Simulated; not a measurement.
With plane-wave PAW PBEsol, Sr3SbN in the anti-perovskite structure (Pm-3m) relaxes to a = 5.132 Å. Sb has 12 nearest neighbours from 3.63 Å (cuboctahedral); N has 6 nearest neighbours from 2.57 Å (octahedral). Against the elements it lies at -994 meV/atom, with no fitted shifts.

The Kohn–Sham gap is 0.18 eV (direct). The valence maximum lies at Γ and the conduction minimum at Γ. The screened hybrid HSE06 puts the gap at 0.93 eV. Gap from PBEsol with spin–orbit coupling: 0.12 eV.

The bulk modulus is 50.2 GPa. The relaxed-ion elastic constants in GPa are C11 = 111, C12 = 20.1, C44 = 39.0. The elastic constants imply a Debye temperature near 318 K.

Measured, for comparison: gap (eV) 1.15 [temperature not stated; phase assumed; as given in arXiv:2404.16494] against 0.18 (0.12 with spin–orbit coupling); HSE06 0.93. The calculation is for a static lattice.

The workflow started from a Materials Project entry (that database holds measured and hypothetical structures alike); the Crystallography Open Database copy checked does not list it. Whether it is the stable phase at ambient conditions was not checked. The PBEsol relaxation kept the symmetry of its start; whether a distortion lowers the energy is not shown. The references are the lowest solids computed at this level, not always the standard phases (solids in place of the gases). Spin–orbit coupling is left out wherever it is not named.

Potentials: the later of the program's two PAW sets.
